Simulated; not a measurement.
With HSE06 (plane waves, PAW), MgTe in the zinc blende structure (F-43m) relaxes to a = 6.464 Å. Te has 4 nearest neighbours from 2.80 Å (tetrahedral); Mg has 4 nearest neighbours from 2.80 Å (tetrahedral).

It is gapped at this level: 3.27 eV (direct). The valence maximum lies at Γ and the conduction minimum at Γ.

The bulk modulus is 37.0 GPa. Bader charges are Te -1.59, Mg +1.59 e.

Measured, for comparison: gap (eV) 3.67 [0 K or low temperature; 2 K; as given in arXiv:1206.3780] against 3.27 (no spin–orbit coupling). The calculation is for a static lattice.

Symmetry was held in the HSE06 relaxation. The hybrid was solved on a coarse mesh, the path and, where they were found, the r²SCAN edge points; its band edges are the extreme levels among these. Spin–orbit coupling is left out wherever it is not named.

Potentials: the later of the program's two PAW sets.
